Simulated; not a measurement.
# SiH4 (triplet): one geometry, many settings at distance Si1–H2 = 5.179 Å

What do other methods and options give for SiH4 (triplet) at this geometry, and how long do they take?

Computed with an electronic-structure code, Gaussian basis. Level: the settings change from run to run.

19 further runs of the same task are left out: 12 that didn't finish, 7 set aside as unsound or not needed.

### Step 1. The geometry

The geometry derives from a PBE0/def2-TZVP stationary point (not a proven minimum). One bond is set to the value named and the two fragments are kept rigid.

5 atoms, charge 0, spin multiplicity 3.

Atoms are counted from 1 here; the program's logs count them from 0.

Bond lengths: Si1–H3 1.529 Å, Si1–H4 1.529 Å, Si1–H5 1.529 Å. Angles: H3–Si1–H4 180.0°, H3–Si1–H5 90.0°, H4–Si1–H5 90.0°.

### Step 2. NEVPT4(SD)(4,5)/STO-3G

Input file in.yaml:

```yaml
crystal:
  periodic: [false, false, false]
  atoms:
    - {symbol: Si, position_ang: [0.000863, -0.081271, -0.080706]}
    - {symbol: H, position_ang: [-0.038166, 3.593461, 3.568521]}
    - {symbol: H, position_ang: [-0.015634, -1.158903, 1.004280]}
    - {symbol: H, position_ang: [0.017360, 0.996362, -1.165693]}
    - {symbol: H, position_ang: [0.012388, -1.166378, -1.158282]}
basis:
  gaussian: {orbitals: STO-3G}
magnetization: {spin_polarized: false, initial_magnetization: 2}
correlation: {method: fic_nevpt4_sd, electrons: outside_noble_gas, active_space: {window: {electrons: 4, orbitals: 5}, states: [{multiplicity: 3, weights: [1, 0.5]}], root: 0}}
scf: {lower_state_search: off}
```

Run with:

```console
$ dft run in.yaml --threads 1 --pin off --events-out ev --progress --plain --max-ram 2393MiB
```

The log of the run:

```text
Functional definition: HF
  name "HF"
  cite "Fock, Z. Phys. 61, 126 (1930) doi:10.1007/BF01340294"
  parent pbe
  exchange = exact_x
  correlation = 0
these checks for a lower state are left out or cut short: stability, starts, cluster_reference, orbital_swaps, neighbouring_geometries, increment
194 factors; integrals over basis functions are off by at most 2.5e-8 eV
mean field evaluation 1: about -7826.3655 eV, gradient 6.6e0 eV
mean field evaluation 2: about -7826.3639 eV, gradient 6.5e0 eV
mean field evaluation 4: about -7826.6097 eV, gradient 1.8e-1 eV
mean field evaluation 8: about -7826.6098 eV, gradient 5.5e-6 eV
mean field -7826.60983744 eV, -287.6226064591 hartree, gradient 5.5e-6 eV, S^2 2.000000; 0 other end points of the search recorded, 0 dependent functions left out
reference -7826.60983744 eV, -287.6226064591 hartree; 10, 8 occupied and 3, 5 virtual orbitals, 194 factors
state -7827.09517334 eV, -287.6404422246 hartree
state -7825.39195018 eV, -287.5778499280 hartree
state -7827.09517334 eV, -287.6404422246 hartree; corrected -7828.57364613 eV, -287.6947750975 hartree
state -7825.39195018 eV, -287.5778499280 hartree; corrected -7826.69270148 eV, -287.6256516564 hartree
Total energy: -7828.57364613 eV, -287.6947750975 hartree
Checks for a lower state left out: stability, starts, cluster_reference, orbital_swaps, neighbouring_geometries, increment
```

Wall time 0.36 s (1 thread of Arm Neoverse V1, shared host).

From the report: 48 determinants; active occupations (of the averaged states) 1.97, 1.00, 0.67, 0.33, 0.03.

### Step 3. MRCISD+Q(relaxed)(8,6)/6-31G*

Input file in.yaml:

```yaml
crystal:
  periodic: [false, false, false]
  atoms:
    - {symbol: Si, position_ang: [0.000863, -0.081271, -0.080706]}
    - {symbol: H, position_ang: [-0.038166, 3.593461, 3.568521]}
    - {symbol: H, position_ang: [-0.015634, -1.158903, 1.004280]}
    - {symbol: H, position_ang: [0.017360, 0.996362, -1.165693]}
    - {symbol: H, position_ang: [0.012388, -1.166378, -1.158282]}
basis:
  gaussian: {orbitals: "6-31G*"}
magnetization: {spin_polarized: false, initial_magnetization: 2}
hamiltonian: {pseudopotentials: {relativity: scalar}}
correlation: {method: fic_mrcisd_q_relaxed, electrons: outside_noble_gas, active_space: {window: {electrons: 8, orbitals: 6}, states: [{multiplicity: 3, weights: [0.5, 1, 1]}, {multiplicity: 5, weights: [1]}]}}
accuracy: high
```

Same command.

The log of the run:

```text
Functional definition: HF
  name "HF"
  cite "Fock, Z. Phys. 61, 126 (1930) doi:10.1007/BF01340294"
  parent pbe
  exchange = exact_x
  correlation = 0
513 factors; integrals over basis functions are off by at most 5.9e-9 eV
mean field evaluation 1: about -7933.2983 eV, gradient 9.6e0 eV
mean field evaluation 2: about -7933.3189 eV, gradient 9.7e0 eV
mean field evaluation 4: about -7933.9280 eV, gradient 5.8e-1 eV
mean field evaluation 8: about -7933.9301 eV, gradient 2.9e-1 eV
mean field evaluation 16: about -7932.7393 eV, gradient 5.8e0 eV
mean field evaluation 32: about -7933.8208 eV, gradient 3.5e0 eV
mean field -7933.93143718 eV, -291.5666025046 hartree, gradient 1.3e-8 eV, S^2 2.000000; 6 other end points of the search recorded, 0 dependent functions left out
reference -7933.93143718 eV, -291.5666025046 hartree; 10, 8 occupied and 17, 19 virtual orbitals, 513 factors
state -7934.18600124 eV, -291.5759575610 hartree
state -7933.09378243 eV, -291.5358192601 hartree
state -7930.27530695 eV, -291.4322421966 hartree
contracted CI cycle   1: correlation 0.00000000 eV, 0.0000000000 hartree, residual 1.12e1 eV
contracted CI cycle   2: correlation -2.53407020 eV, -0.0931253622 hartree, residual 2.32e0 eV
contracted CI cycle   3: correlation -2.65390675 eV, -0.0975292743 hartree, residual 6.38e-1 eV
contracted CI cycle   4: correlation -2.66376648 eV, -0.0978916124 hartree, residual 2.30e-1 eV
contracted CI cycle   5: correlation -2.66506447 eV, -0.0979393128 hartree, residual 6.91e-2 eV
contracted CI cycle   6: correlation -2.66517320 eV, -0.0979433086 hartree, residual 2.60e-2 eV
contracted CI cycle   7: correlation -2.66518937 eV, -0.0979439027 hartree, residual 8.41e-3 eV
contracted CI cycle   8: correlation -2.66519111 eV, -0.0979439669 hartree, residual 2.79e-3 eV
contracted CI cycle   9: correlation -2.66519132 eV, -0.0979439744 hartree, residual 1.01e-3 eV
contracted CI cycle  10: correlation -2.66519135 eV, -0.0979439754 hartree, residual 3.24e-4 eV
contracted CI cycle  11: correlation -2.66519135 eV, -0.0979439755 hartree, residual 1.00e-4 eV
contracted CI cycle  12: correlation -2.66519135 eV, -0.0979439755 hartree, residual 3.11e-5 eV
contracted CI cycle  13: correlation -2.66519135 eV, -0.0979439755 hartree, residual 8.80e-6 eV
contracted CI cycle  14: correlation -2.66519135 eV, -0.0979439755 hartree, residual 2.50e-6 eV
state -7934.18600124 eV, -291.5759575610 hartree; corrected -7937.04007012 eV, -291.6808426581 hartree
contracted CI cycle   1: correlation 0.00000000 eV, 0.0000000000 hartree, residual 1.09e1 eV
contracted CI cycle   2: correlation -2.37128201 eV, -0.0871430067 hartree, residual 2.09e0 eV
contracted CI cycle   3: correlation -2.47630400 eV, -0.0910024935 hartree, residual 6.71e-1 eV
contracted CI cycle   4: correlation -2.48697763 eV, -0.0913947423 hartree, residual 2.31e-1 eV
contracted CI cycle   5: correlation -2.48826276 eV, -0.0914419697 hartree, residual 7.98e-2 eV
contracted CI cycle   6: correlation -2.48844367 eV, -0.0914486180 hartree, residual 2.98e-2 eV
contracted CI cycle   7: correlation -2.48846821 eV, -0.0914495200 hartree, residual 1.05e-2 eV
contracted CI cycle   8: correlation -2.48847116 eV, -0.0914496283 hartree, residual 3.79e-3 eV
contracted CI cycle   9: correlation -2.48847156 eV, -0.0914496431 hartree, residual 1.36e-3 eV
contracted CI cycle  10: correlation -2.48847161 eV, -0.0914496450 hartree, residual 5.17e-4 eV
contracted CI cycle  11: correlation -2.48847162 eV, -0.0914496453 hartree, residual 2.21e-4 eV
contracted CI cycle  12: correlation -2.48847162 eV, -0.0914496453 hartree, residual 6.90e-5 eV
contracted CI cycle  13: correlation -2.48847162 eV, -0.0914496453 hartree, residual 2.48e-5 eV
contracted CI cycle  14: correlation -2.48847162 eV, -0.0914496453 hartree, residual 1.01e-5 eV
contracted CI cycle  15: correlation -2.48847162 eV, -0.0914496453 hartree, residual 3.32e-6 eV
contracted CI cycle  16: correlation -2.48847162 eV, -0.0914496453 hartree, residual 1.63e-6 eV
state -7933.09378243 eV, -291.5358192601 hartree; corrected -7935.74290000 eV, -291.6331725352 hartree
contracted CI cycle   1: correlation 0.00000000 eV, 0.0000000000 hartree, residual 1.06e1 eV
contracted CI cycle   2: correlation -2.47020756 eV, -0.0907784533 hartree, residual 2.03e0 eV
contracted CI cycle   3: correlation -2.57462255 eV, -0.0946156335 hartree, residual 5.53e-1 eV
contracted CI cycle   4: correlation -2.58174257 eV, -0.0948772895 hartree, residual 1.46e-1 eV
contracted CI cycle   5: correlation -2.58224099 eV, -0.0948956060 hartree, residual 3.44e-2 eV
contracted CI cycle   6: correlation -2.58226770 eV, -0.0948965875 hartree, residual 1.48e-2 eV
contracted CI cycle   7: correlation -2.58226747 eV, -0.0948965791 hartree, residual 1.62e-2 eV
contracted CI cycle   8: correlation -2.58227134 eV, -0.0948967214 hartree, residual 1.65e-2 eV
contracted CI cycle   9: correlation -2.58227590 eV, -0.0948968890 hartree, residual 3.94e-3 eV
contracted CI cycle  10: correlation -2.58227636 eV, -0.0948969058 hartree, residual 1.54e-3 eV
contracted CI cycle  11: correlation -2.58227643 eV, -0.0948969083 hartree, residual 6.15e-4 eV
contracted CI cycle  12: correlation -2.58227644 eV, -0.0948969087 hartree, residual 2.50e-4 eV
contracted CI cycle  13: correlation -2.58227644 eV, -0.0948969088 hartree, residual 1.01e-4 eV
contracted CI cycle  14: correlation -2.58227644 eV, -0.0948969088 hartree, residual 4.19e-5 eV
contracted CI cycle  15: correlation -2.58227644 eV, -0.0948969088 hartree, residual 1.69e-5 eV
contracted CI cycle  16: correlation -2.58227644 eV, -0.0948969088 hartree, residual 6.45e-6 eV
contracted CI cycle  17: correlation -2.58227644 eV, -0.0948969088 hartree, residual 1.01e-5 eV
contracted CI cycle  18: correlation -2.58227644 eV, -0.0948969088 hartree, residual 7.11e-6 eV
contracted CI cycle  19: correlation -2.58227644 eV, -0.0948969088 hartree, residual 2.75e-6 eV
state -7930.27530695 eV, -291.4322421966 hartree; corrected -7933.05016770 eV, -291.5342164485 hartree
state -7930.27374452 eV, -291.4321847785 hartree
contracted CI cycle   1: correlation 0.00000000 eV, 0.0000000000 hartree, residual 1.06e1 eV
contracted CI cycle   2: correlation -2.47023590 eV, -0.0907794948 hartree, residual 2.03e0 eV
contracted CI cycle   3: correlation -2.57228698 eV, -0.0945298028 hartree, residual 6.13e-1 eV
contracted CI cycle   4: correlation -2.58135024 eV, -0.0948628717 hartree, residual 1.82e-1 eV
contracted CI cycle   5: correlation -2.58216962 eV, -0.0948929833 hartree, residual 4.28e-2 eV
contracted CI cycle   6: correlation -2.58222433 eV, -0.0948949940 hartree, residual 1.49e-2 eV
contracted CI cycle   7: correlation -2.58223105 eV, -0.0948952408 hartree, residual 4.41e-3 eV
contracted CI cycle   8: correlation -2.58223172 eV, -0.0948952655 hartree, residual 1.72e-3 eV
contracted CI cycle   9: correlation -2.58223181 eV, -0.0948952688 hartree, residual 7.32e-4 eV
contracted CI cycle  10: correlation -2.58223183 eV, -0.0948952693 hartree, residual 2.71e-4 eV
contracted CI cycle  11: correlation -2.58223183 eV, -0.0948952694 hartree, residual 7.72e-5 eV
contracted CI cycle  12: correlation -2.58223183 eV, -0.0948952694 hartree, residual 2.08e-5 eV
contracted CI cycle  13: correlation -2.58223183 eV, -0.0948952694 hartree, residual 5.08e-6 eV
contracted CI cycle  14: correlation -2.58223183 eV, -0.0948952694 hartree, residual 1.23e-6 eV
state -7930.27374452 eV, -291.4321847785 hartree; corrected -7933.04855241 eV, -291.5341570877 hartree
Total energy: -7934.38904434 eV, -291.5834192573 hartree
Relativity: scalar
```

It took 1.7 s on 1 thread of Arm Neoverse V1, shared host.

From the report: 56 determinants; active occupations (of the averaged states) 2.00, 1.99, 1.42, 1.00, 0.86, 0.72.

### Step 4. MRCISD+Q(relaxed)(4,6)/6-31G

Input file in.yaml:

```yaml
crystal:
  periodic: [false, false, false]
  atoms:
    - {symbol: Si, position_ang: [0.000863, -0.081271, -0.080706]}
    - {symbol: H, position_ang: [-0.038166, 3.593461, 3.568521]}
    - {symbol: H, position_ang: [-0.015634, -1.158903, 1.004280]}
    - {symbol: H, position_ang: [0.017360, 0.996362, -1.165693]}
    - {symbol: H, position_ang: [0.012388, -1.166378, -1.158282]}
basis:
  gaussian: {orbitals: 6-31G}
magnetization: {spin_polarized: false, initial_magnetization: 2}
correlation: {method: fic_mrcisd_q_relaxed, electrons: valence, active_space: {window: {electrons: 4, orbitals: 6}, states: [{multiplicity: 3, weights: [1, 0.5, 1]}, {multiplicity: 5, weights: [1]}], root: 2}}
scf: {lower_state_search: full}
```

Same command.

The log of the run (excerpt; [...] marks lines left out):

```text
Functional definition: HF
  name "HF"
  cite "Fock, Z. Phys. 61, 126 (1930) doi:10.1007/BF01340294"
  parent pbe
[...]
440 factors; integrals over basis functions are off by at most 3.2e-8 eV
[...]
mean field -7918.36993160 eV, -290.9947277223 hartree, gradient 2.4e-6 eV, S^2 2.000000; 7 other end points of the search recorded, 0 dependent functions left out
reference -7918.36993160 eV, -290.9947277223 hartree; 10, 8 occupied and 11, 13 virtual orbitals, 440 factors
state -7918.76255666 eV, -291.0091564274 hartree
state -7917.27037172 eV, -290.9543196419 hartree
state -7914.60562673 eV, -290.8563920700 hartree
contracted CI cycle   1: correlation 0.00000000 eV, 0.0000000000 hartree, residual 8.35e0 eV
contracted CI cycle   2: correlation -1.69836388 eV, -0.0624137213 hartree, residual 2.43e0 eV
[...]
contracted CI cycle   2: correlation -1.67044665 eV, -0.0613877821 hartree, residual 2.16e0 eV
contracted CI cycle   3: correlation -1.78419761 eV, -0.0655680529 hartree, residual 8.34e-1 eV
contracted CI cycle   4: correlation -1.80310207 eV, -0.0662627790 hartree, residual 3.41e-1 eV
contracted CI cycle   5: correlation -1.80669084 eV, -0.0663946638 hartree, residual 1.39e-1 eV
contracted CI cycle   6: correlation -1.80732679 eV, -0.0664180344 hartree, residual 6.70e-2 eV
contracted CI cycle   7: correlation -1.80742957 eV, -0.0664218117 hartree, residual 2.49e-2 eV
contracted CI cycle   8: correlation -1.80744650 eV, -0.0664224336 hartree, residual 8.44e-3 eV
contracted CI cycle   9: correlation -1.80744819 eV, -0.0664224957 hartree, residual 2.49e-3 eV
contracted CI cycle  10: correlation -1.80744834 eV, -0.0664225014 hartree, residual 9.02e-4 eV
state -7914.60382124 eV, -290.8563257195 hartree; corrected -7916.53857857 eV, -290.9274267398 hartree
Total energy: -7916.54016759 eV, -290.9274851355 hartree
```

It took 2.6 s on 1 thread of Arm Neoverse V1, shared host.

From the report: 100 determinants; active occupations (of the averaged states) 1.40, 1.00, 0.86, 0.72, 0.01, 0.00.

(Continued in part 2 of 2.)
